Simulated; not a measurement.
**CH5 (doublet): correlated methods under varied settings at distance H1–H2 along a hydrogen transfer = 0.823 Å**

Aim: run CH5 (doublet) at one geometry under a spread of methods, basis sets, frozen cores, active spaces and options, and see what each costs and gives.

The runs use an electronic-structure code, Gaussian basis; the settings change from run to run.

## (1) What is computed

The geometry derives from fragments relaxed apart (PBE0/def2-TZVP) and kept rigid, so it is no stationary point. A hydrogen atom is moved between rigid fragments.

6 atoms, charge 0, spin multiplicity 2.

Atoms are counted from 1 here; the program's logs count them from 0.

Bond lengths: H1–H2 0.823 Å, C3–H4 1.080 Å, C3–H5 1.080 Å, C3–H6 1.080 Å. Angles: H4–C3–H5 120.0°, H4–C3–H6 120.0°, H5–C3–H6 120.0°.

## (2) HF/cc-pVDZ

File in.yaml:

```yaml
crystal:
  periodic: [false, false, false]
  atoms:
    - {symbol: H, position_ang: [-2.145499, 0.000000, 0.000000]}
    - {symbol: H, position_ang: [-1.322499, 0.000000, 0.000000]}
    - {symbol: C, position_ang: [0.232501, 0.000000, 0.000000]}
    - {symbol: H, position_ang: [0.232501, -1.080023, 0.000000]}
    - {symbol: H, position_ang: [0.232501, 0.540011, 0.935327]}
    - {symbol: H, position_ang: [0.232501, 0.540012, -0.935327]}
basis:
  gaussian: {orbitals: cc-pVDZ}
magnetization: {spin_polarized: true, initial_magnetization: 1}
hamiltonian: {xc: hf}
output: {orbitals: {seedname: orbitals}}
```

The run is started by

```bash
> dft run in.yaml --threads 1 --pin off --events-out ev --progress --plain --max-ram 2393MiB
```

Log:

```text
Functional definition: HF
  name "HF"
  cite "Fock, Z. Phys. 61, 126 (1930) doi:10.1007/BF01340294"
  parent pbe
  exchange = exact_x
  correlation = 0
345 factors; integrals over basis functions are off by at most 1.2e-3 eV
mean field evaluation 1: about -1105.3800 eV, gradient 1.2e1 eV
mean field evaluation 2: about -1105.3800 eV, gradient 1.2e1 eV
mean field evaluation 4: about -1106.4210 eV, gradient 1.6e0 eV
mean field evaluation 8: about -1106.4577 eV, gradient 2.0e-3 eV
mean field -1106.45769311 eV, -40.6615702379 hartree, gradient 1.2e-5 eV, S^2 0.776909; 0 other end points of the search recorded, 0 dependent functions left out
reference -1106.45769311 eV, -40.6615702379 hartree; 6, 5 occupied and 33, 34 virtual orbitals, 345 factors
Total energy: -1106.45769311 eV, -40.6615702379 hartree
```

Run time: 0.15 s. Hardware: 1 thread of Arm Neoverse V1, shared host.

From the report: ⟨S²⟩ of the determinant 0.777 (pure doublet: 0.75).

## (3) MRCISD+Q(1,8)/6-31G*

in.yaml: that of step 2 with these lines changed.

```diff
@@ -10,5 +10,4 @@
 basis:
-  gaussian: {orbitals: cc-pVDZ}
-magnetization: {spin_polarized: true, initial_magnetization: 1}
-hamiltonian: {xc: hf}
-output: {orbitals: {seedname: orbitals}}
+  gaussian: {orbitals: "6-31G*"}
+magnetization: {spin_polarized: false, initial_magnetization: 1}
+correlation: {method: fic_mrcisd_q, electrons: valence, active_space: {window: {electrons: 1, orbitals: 8}}}
```

The command is unchanged.

Log:

```text
Functional definition: HF
  name "HF"
  cite "Fock, Z. Phys. 61, 126 (1930) doi:10.1007/BF01340294"
  parent pbe
  exchange = exact_x
  correlation = 0
302 factors; integrals over basis functions are off by at most 8.9e-4 eV
mean field evaluation 1: about -1105.3132 eV, gradient 1.4e1 eV
mean field evaluation 2: about -1105.3122 eV, gradient 1.4e1 eV
mean field evaluation 4: about -1106.0435 eV, gradient 1.8e0 eV
mean field evaluation 8: about -1106.0675 eV, gradient 1.3e-4 eV
mean field -1106.06745229 eV, -40.6472291523 hartree, gradient 1.1e-6 eV, S^2 0.750000; 0 other end points of the search recorded, 0 dependent functions left out
reference -1106.06745229 eV, -40.6472291523 hartree; 6, 5 occupied and 19, 20 virtual orbitals, 302 factors
state -1106.06745229 eV, -40.6472291523 hartree
contracted CI cycle   1: correlation 0.00000000 eV, 0.0000000000 hartree, residual 1.84e1 eV
contracted CI cycle   2: correlation -4.14981357 eV, -0.1525028360 hartree, residual 3.05e0 eV
contracted CI cycle   3: correlation -4.31231833 eV, -0.1584747757 hartree, residual 7.41e-1 eV
contracted CI cycle   4: correlation -4.32216197 eV, -0.1588365227 hartree, residual 1.64e-1 eV
contracted CI cycle   5: correlation -4.32265702 eV, -0.1588547154 hartree, residual 4.40e-2 eV
contracted CI cycle   6: correlation -4.32269254 eV, -0.1588560210 hartree, residual 1.34e-2 eV
contracted CI cycle   7: correlation -4.32269609 eV, -0.1588561511 hartree, residual 3.53e-3 eV
contracted CI cycle   8: correlation -4.32269628 eV, -0.1588561583 hartree, residual 8.07e-4 eV
contracted CI cycle   9: correlation -4.32269629 eV, -0.1588561587 hartree, residual 2.16e-4 eV
state -1106.06745229 eV, -40.6472291523 hartree; corrected -1110.69420110 eV, -40.8172590348 hartree
WARN: 7 active orbitals are nearly empty or full. The corrections depend on them more than the energy does, and are more stable in an active space without them
Total energy: -1110.69420110 eV, -40.8172590348 hartree
```

It took 1.5 s on 1 thread of Arm Neoverse V1, shared host.

From the report: 6 determinants; active occupations 1.00, 0.00, 0.00, 0.00, 0.00, 0.00, 0.00, 0.00. The report marks this result as in doubt.

## (4) MP2 on UHF/STO-3G

in.yaml: that of step 3 with these lines changed.

```diff
@@ -10,4 +10,4 @@
 basis:
-  gaussian: {orbitals: "6-31G*"}
-magnetization: {spin_polarized: false, initial_magnetization: 1}
-correlation: {method: fic_mrcisd_q, electrons: valence, active_space: {window: {electrons: 1, orbitals: 8}}}
+  gaussian: {orbitals: STO-3G}
+magnetization: {spin_polarized: true, initial_magnetization: 1}
+correlation: {method: mp2, electrons: all}
```

The command is unchanged.

Log:

```text
Functional definition: HF
  name "HF"
  cite "Fock, Z. Phys. 61, 126 (1930) doi:10.1007/BF01340294"
  parent pbe
  exchange = exact_x
  correlation = 0
129 factors; integrals over basis functions are off by at most 3.3e-5 eV
mean field evaluation 1: about -1092.1548 eV, gradient 6.9e0 eV
mean field evaluation 2: about -1092.2006 eV, gradient 6.9e0 eV
mean field evaluation 4: about -1092.7555 eV, gradient 7.8e-1 eV
mean field evaluation 8: about -1092.7646 eV, gradient 2.2e-2 eV
mean field -1092.76456090 eV, -40.1583569105 hartree, gradient 1.7e-6 eV, S^2 0.776496; 0 other end points of the search recorded, 0 dependent functions left out
reference -1092.76456090 eV, -40.1583569105 hartree; 6, 5 occupied and 4, 5 virtual orbitals, 129 factors
second order -1.52441944 eV of doubles, -0.00000000 eV of singles
Total energy: -1094.28898033 eV, -40.2143782915 hartree
```

Run time: 0.06 s. Hardware: 1 thread of Arm Neoverse V1, shared host.

From the report: ⟨S²⟩ of the determinant 0.776 (pure doublet: 0.75).

## (5) CCSDT(Q) on ROHF/6-31G

in.yaml: that of step 4 with these lines changed.

```diff
@@ -10,4 +10,5 @@
 basis:
-  gaussian: {orbitals: STO-3G}
-magnetization: {spin_polarized: true, initial_magnetization: 1}
-correlation: {method: mp2, electrons: all}
+  gaussian: {orbitals: 6-31G}
+magnetization: {spin_polarized: false, initial_magnetization: 1}
+correlation: {method: ccsdt_q, electrons: outside_noble_gas}
+scf: {lower_state_search: full}
```

The command is unchanged.

Log:

```text
Functional definition: HF
  name "HF"
  cite "Fock, Z. Phys. 61, 126 (1930) doi:10.1007/BF01340294"
  parent pbe
  exchange = exact_x
  correlation = 0
441 factors; integrals over basis functions are off by at most 6.5e-8 eV
mean field evaluation 1: about -1105.0506 eV, gradient 1.3e1 eV
mean field evaluation 2: about -1105.0467 eV, gradient 1.3e1 eV
mean field evaluation 4: about -1105.7306 eV, gradient 1.7e0 eV
mean field evaluation 8: about -1105.7538 eV, gradient 7.0e-3 eV
mean field evaluation 16: about -1105.7589 eV, gradient 1.2e-2 eV
mean field evaluation 32: about -1105.7588 eV, gradient 1.3e-1 eV
mean field -1105.75384904 eV, -40.6357044455 hartree, gradient 7.2e-6 eV, S^2 0.750000; 4 other end points of the search recorded, 0 dependent functions left out
mean field evaluation 64: about -1105.7879 eV, gradient 3.3e0 eV
1 core orbitals not correlated: weight in the atoms' cores, before any rotation towards them, 1.000 or more for the frozen orbitals, at most 0.000 for the correlated occupied ones
reference -1105.75384904 eV, -40.6357044455 hartree; 5, 4 occupied and 13, 14 virtual orbitals, 441 factors
second order -2.69139089 eV of doubles, -0.07031757 eV of singles
cycle   1  -3.23760314 eV  change   -4.7e-1 eV  update   5.6e-2
cycle   2  -3.51087891 eV  change   -2.7e-1 eV  update   2.5e-2
cycle   3  -3.53837795 eV  change   -2.7e-2 eV  update   1.0e-2
cycle   4  -3.53912666 eV  change   -7.5e-4 eV  update   5.3e-3
cycle   5  -3.54121419 eV  change   -2.1e-3 eV  update   1.8e-3
cycle   6  -3.54134033 eV  change   -1.3e-4 eV  update   5.3e-4
cycle   7  -3.54143420 eV  change   -9.4e-5 eV  update   2.0e-4
cycle   8  -3.54145756 eV  change   -2.3e-5 eV  update   8.5e-5
cycle   9  -3.54140269 eV  change    5.5e-5 eV  update   3.7e-5
cycle  10  -3.54140135 eV  change    1.3e-6 eV  update   1.2e-5
cycle  11  -3.54140316 eV  change   -1.8e-6 eV  update   4.2e-6
cycle  12  -3.54140070 eV  change    2.5e-6 eV  update   1.2e-6
cycle  13  -3.54139927 eV  change    1.4e-6 eV  update   4.6e-7
cycle  14  -3.54139879 eV  change    4.8e-7 eV  update   1.3e-7
perturbative correction -0.00252547 eV, -0.0000928093 hartree
Total energy: -1109.29777330 eV, -40.7659412598 hartree
```

It took 2.8 s on 1 thread of Arm Neoverse V1, shared host.

From the report: correlation -3.5439 eV; T1 0.023; largest double amplitude 0.07.

## (6) The runs in one table

Where basis and cores are those of an earlier FCI/6-31G run (-1109.2980 eV), and the state is the same kind, the miss against it is given. † marks a result that the program doubts.

| level | correlated | functions | energy (eV) | from FCI (meV) | time |
| --- | --- | --- | --- | --- | --- |
| HF/cc-pVDZ |  | 39 | -1106.4577 |  | 0.15 s |
| MRCISD+Q(1,8)/6-31G* † | valence | 25 | -1110.6942 |  | 1.5 s |
| MP2 on UHF/STO-3G | all | 10 | -1094.2890 |  | 0.06 s |
| CCSDT(Q) on ROHF/6-31G | outside noble gas | 19 | -1109.2978 | 0.2 | 2.8 s |

## (7) What came out

| quantity | value |
| --- | --- |
| runs | 4 |
| quickest | MP2 on UHF/STO-3G, 0.06 s |
| slowest | CCSDT(Q) on ROHF/6-31G, 2.8 s |
| nearest to FCI | CCSDT(Q) on ROHF/6-31G (+0.2 meV) |

In words: Total energies in different bases or with other cores can't be set against each other. CCSDT(Q) on ROHF/6-31G took 46 times as long as MP2 on UHF/STO-3G.
